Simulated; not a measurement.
**SiCl (quartet): inputs that go wrong at distance Si1–Cl2 = 7.028 Å**

2 inputs are run for SiCl (quartet) as typed; the log has to tell whether the result can be used and what must change.

The runs use an electronic-structure code, Gaussian basis; the settings change from run to run.

17 further runs of the same task are left out: 14 that didn't finish, 3 set aside as unsound or not needed.

## Step 1: The system

The geometry derives from a PBE0/def2-TZVP stationary point (not a proven minimum). One bond is set to the value named and the two fragments are kept rigid.

2 atoms, charge 0, spin multiplicity 4.

Atoms are counted from 1 here; the program's logs count them from 0.

No contacts short enough for the rule that draws bonds.

## Step 2: Attempt 1

in.yaml reads:

```yaml
crystal:
  periodic: [false, false, false]
  atoms:
    - {symbol: Si, position_ang: [0.000000, 0.000000, 0.000000]}
    - {symbol: Cl, position_ang: [0.000000, 0.000000, 7.028000]}
basis:
  gaussian: {orbitals: 6-31G}
magnetization: {spin_polarized: false, initial_magnetization: 3}
correlation: {active_space: {window: {electrons: 9, orbitals: 2}}}
```

Run with:

```bash
$ dft run in.yaml --threads 1 --pin off --events-out ev --progress --plain --max-ram 2393MiB
```

Standard output:

```text
Functional definition: HF
  name "HF"
  cite "Fock, Z. Phys. 61, 126 (1930) doi:10.1007/BF01340294"
  parent pbe
  exchange = exact_x
  correlation = 0
280 factors; integrals over basis functions are off by at most 2.3e-4 eV
mean field evaluation 1: about -20361.2164 eV, gradient 4.5e0 eV
mean field evaluation 2: about -20361.2164 eV, gradient 4.5e0 eV
mean field evaluation 4: about -20361.4943 eV, gradient 3.6e-1 eV
mean field evaluation 8: about -20361.4957 eV, gradient 8.4e-5 eV
mean field evaluation 16: about -20361.4958 eV, gradient 1.0e-1 eV
mean field evaluation 32: about -20361.4978 eV, gradient 3.1e-3 eV
mean field evaluation 64: about -20361.4977 eV, gradient 9.0e-3 eV
mean field evaluation 96: about -20361.4978 eV, gradient 7.5e-4 eV
mean field evaluation 128: about -20361.4974 eV, gradient 1.4e-1 eV
mean field evaluation 160: about -20361.4977 eV, gradient 2.8e-3 eV
mean field evaluation 192: about -20361.4978 eV, gradient 2.7e-4 eV
mean field evaluation 224: about -20361.4963 eV, gradient 3.7e-4 eV
mean field evaluation 256: about -20361.4973 eV, gradient 1.6e-1 eV
mean field evaluation 288: about -20361.4958 eV, gradient 8.0e-4 eV
mean field evaluation 320: about -20361.4963 eV, gradient 2.2e-6 eV
mean field -20361.49775319 eV, -748.2712409107 hartree, gradient 6.4e-6 eV, S^2 3.750000; 19 other end points of the search recorded, 0 dependent functions left out
reference -20361.49775319 eV, -748.2712409107 hartree; 17, 14 occupied and 9, 12 virtual orbitals, 280 factors
Error: 9 electrons in 2 orbitals form no window around the highest filled level of the reference
```

It took 3.3 s on 1 thread of Arm Neoverse N1, shared host.

**Diagnosis.** The run stopped with an error. The active window can't be built from these electrons and orbitals. Fix: choose counts that fit the spin, the electrons and the basis.

## Step 3: Attempt 2

in.yaml reads:

```yaml
crystal:
  periodic: [false, false, false]
  atoms:
    - {symbol: Si, position_ang: [0.000000, 0.000000, 0.000000]}
    - {symbol: Cl, position_ang: [0.000000, 0.000000, 7.028000]}
basis:
  gaussian: {orbitals: cc-pVDZ}
magnetization: {spin_polarized: false, initial_magnetization: 4}
correlation: {active_space: {window: {electrons: 5, orbitals: 5}, states: [{multiplicity: 4, weights: [1, 1, 1]}, {multiplicity: 6, weights: [1]}], root: 0}}
scf: {lower_state_search: off}
```

Same command.

Standard output:

```text
Error: a molecule whose nuclei and cores have a total charge of 31 cannot have a net charge of 0 together with 4 unpaired electrons
```

Run time: 0.03 s. Hardware: 1 thread of Arm Neoverse N1, shared host.

Diagnosis: The run was refused. The number of unpaired electrons doesn't fit the electron count. To mend it, make charge and initial_magnetization agree.

## Step 4: Summary

| attempt | level | ended | cause | time |
| --- | --- | --- | --- | --- |
| 1 | CASSCF(9,2)/6-31G | stopped by an error | the active window can't be built from these electrons and orbitals | 3.3 s |
| 2 | CASSCF(5,5)/cc-pVDZ | refused | the number of unpaired electrons doesn't fit the electron count | 0.03 s |

1 stopped by an error, 1 refused.
